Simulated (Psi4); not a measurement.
# H2O (water) at HF/aug-cc-pVTZ

What is the vertical singlet–triplet gap of H2O (water) at HF/aug-cc-pVTZ? 

The calculation is run with Psi4 1.11.

3 further runs of the same task are left out: 3 set aside as unsound or not needed.

**The experiment to reproduce.**

From NIST CCCBDB, for the gas: dipole moment 1.85 D.

The runs below are set against these values where they give the same quantity.

## (1) The structure to begin with

H2O has 3 atoms, charge 0, and is taken as a singlet. SMILES: `O`. The shape is that of a PBE0-D4/def2-TZVP optimisation.

Bond lengths: O1–H2 0.960 Å, O1–H3 0.960 Å. Angles: H2–O1–H3 105.1°.

## (2) The energy at HF/aug-cc-pVTZ

h2o.xyz reads:

```xyz
3
H2O
O     -0.302700     0.200200    -0.140600
H      0.466500     0.548400     0.315300
H     -0.163800    -0.748600    -0.174700
```

job.py reads:

```python
import psi4

psi4.set_memory(1600000000)
psi4.set_num_threads(1)
psi4.set_output_file('run.log', False)

with open('h2o.xyz') as f:
    atoms = ''.join(f.readlines()[2:])
mol = psi4.geometry('0 1\n' + atoms + 'symmetry c1\nno_reorient\nno_com')

psi4.set_options({
    'basis': 'aug-cc-pVTZ',
    'puream': True,
    'e_convergence': 1e-09,
    'd_convergence': 1e-08,
    'scf_type': 'pk',
})

result, w = psi4.energy('scf', return_wfn=True)
psi4.oeprop(w, 'MULLIKEN_CHARGES', 'MAYER_INDICES', 'DIPOLE')
print(f'total energy {result:.8f} hartree = {result * 27.211386:.5f} eV')
```

Command:

```sh
$ python job.py
```

run.log:

```text
[...]
  Running in c1 symmetry.
[...]
  Nuclear repulsion =    9.171300754468179
[...]
  Multiplicity = 1
[...]
  Nalpha       = 5
  Nbeta        = 5
[...]
    Number of basis functions: 92
[...]
   @RHF iter   1:   -75.97619881345182   -5.01333e-01   5.09196e-03 ADIIS/DIIS
[...]
   @RHF iter  10:   -76.06047549396517   -4.06430e-12   3.03671e-09 DIIS
[...]
    Orbital Energies [Eh]
    ---------------------
    Doubly Occupied:
       1A    -20.567363     2A     -1.352030     3A     -0.717618
       4A     -0.583457     5A     -0.510014
[...]
  @RHF Final Energy:   -76.06047549396517
   => Energetics <=
    Nuclear Repulsion Energy =              9.1713007544681791
    One-Electron Energy =                -123.0025881517283892
    Two-Electron Energy =                  37.7708119032950407
    Total Energy =                        -76.0604754939651713
[...]
 Multipole Moments:
 ------------------------------------------------------------------------------------
     Multipole            Electronic (a.u.)      Nuclear  (a.u.)        Total (a.u.)
 ------------------------------------------------------------------------------------
 L = 1.  Multiply by 2.5417464519 to convert [e a0] to [Debye]
 Dipole X            :          4.6086452           -4.0041407            0.6045046
 Dipole Y            :         -3.0480779            2.6482622           -0.3998157
 Dipole Z            :          2.1406516           -1.8598685            0.2807832
 Magnitude           :                                                    0.7772500
[...]
  Mulliken Charges: (a.u.)
   Center  Symbol    Alpha    Beta     Spin     Total
       1     O     4.22093  4.22093  0.00000 -0.44186
       2     H     0.38953  0.38953  0.00000  0.22095
       3     H     0.38954  0.38954  0.00000  0.22091
   Total alpha =  5.00000, Total beta =  5.00000, Total charge = -0.00000
  Mayer Bond Indices:
[...]
```

Standard output:

```text
total energy -76.06047549 hartree = -2069.71096 eV
```

It took 3.9 s on 1 thread of Intel Xeon Platinum 8259CL at 2.50GHz (Skylake/Cascade Lake), shared host; peak memory 0.35 GiB.

## (3) The triplet: energy and gradient at UHF/aug-cc-pVTZ

input.in reads:

```
memory 1.6 GB

molecule molecule1 {
  0 3
  O     -0.57202010     0.37832317    -0.26569549
  H      0.88155724     1.03632581     0.59583065
  H     -0.30953714    -1.41464898    -0.33013515
  units bohr
  symmetry c1
}

set reference uhf
set puream true
set e_convergence 1e-09
set d_convergence 1e-08
set scf_type pk
set maxiter 100

e, wfn = gradient('scf/aug-cc-pVTZ', return_wfn=True)
oeprop(wfn, 'LOWDIN_CHARGES', 'DIPOLE', 'MAYER_INDICES', title='SCF')
```

Command:

```sh
$ psi4 -i input.in -o input.out -n 1
```

input.out:

```text
[...]
  Running in c1 symmetry.
[...]
  Nuclear repulsion =    9.171300737834468
[...]
  Multiplicity = 3
[...]
  Nalpha       = 6
  Nbeta        = 4
[...]
    Number of basis functions: 92
[...]
   @UHF iter   1:   -75.81289819142664   -3.38032e-01   2.35444e-03 ADIIS/DIIS
[...]
   @UHF iter  11:   -75.84153803034748   -5.99414e-11   8.08593e-09 DIIS
[...]
   @S^2 Observed:                2.006370382E+00
[...]
    Orbital Energies [Eh]
    ---------------------
    Alpha Occupied:
       1A    -20.846602     2A     -1.647698     3A     -0.940674
       4A     -0.862842     5A     -0.835756     6A     -0.187815
    Alpha Virtual:
       7A      0.024690     8A      0.073686     9A      0.094401
      10A      0.115231    11A      0.133824    12A      0.178296
      13A      0.205985    14A      0.226656    15A      0.247712
      16A      0.249254    17A      0.347608    18A      0.362825
      19A      0.398438    20A      0.524764    21A      0.574597
      22A      0.619647    23A      0.629273    24A      0.635116
      25A      0.752681    26A      0.759141    27A      0.779769
[...]
  @UHF Final Energy:   -75.84153803034748
   => Energetics <=
    Nuclear Repulsion Energy =              9.1713007378344678
    One-Electron Energy =                -120.7647770707761197
    Two-Electron Energy =                  35.7519383025941693
    Total Energy =                        -75.8415380303474791
  UHF NO Occupations:
  HONO-2 :    4  A 1.9976154
  HONO-1 :    5  A 1.0000000
[...]
  -Total Gradient:
     Atom            X                  Y                   Z
    ------   -----------------  -----------------  -----------------
       1        0.053914832011    -0.032588142512    -0.000000000000
       2       -0.050032544578    -0.021919628600     0.000000000000
       3       -0.003882287433     0.054507771112     0.000000000000
[...]
 Multipole Moments:
 ------------------------------------------------------------------------------------
     Multipole            Electronic (a.u.)      Nuclear  (a.u.)        Total (a.u.)
 ------------------------------------------------------------------------------------
 L = 1.  Multiply by 2.5417464519 to convert [e a0] to [Debye]
 Dipole X            :         -1.3717842            0.8318109           -0.5399733
 Dipole Y            :          0.8283054           -0.5024246            0.3258808
 Dipole Z            :          0.0000000           -0.0000000            0.0000000
 Magnitude           :                                                    0.6306897
[...]
```

It took 7.2 s on 1 thread of Intel Xeon Platinum 8259CL at 2.50GHz (Skylake/Cascade Lake), shared host; peak memory 0.35 GiB.

## (4) Summary of results

Level: HF/aug-cc-pVTZ.

```
                                        quantity         value
                           singlet: total energy  -76.06048 Eh
                          singlet: dipole moment        1.98 D
                            singlet: HOMO energy     -13.88 eV
                            singlet: LUMO energy       0.80 eV
                          singlet: HOMO–LUMO gap      14.68 eV
                           triplet: total energy  -75.84154 Eh
                          triplet: dipole moment        1.60 D
     triplet: HOMO energy (highest over α and β)      -5.11 eV
      triplet: LUMO energy (lowest over α and β)      -1.76 eV
                                   triplet: ⟨S²⟩         2.006
               triplet: largest force on an atom    3.240 eV/Å
vertical energy of the triplet above the singlet      5.958 eV
```

At this shape the triplet lies 5.96 eV (137 kcal/mol) above the singlet. At HF/aug-cc-pVTZ: Experiment gives 1.85 D for the dipole moment (NIST CCCBDB), so the computed value is 0.13 D (7 %) too high.
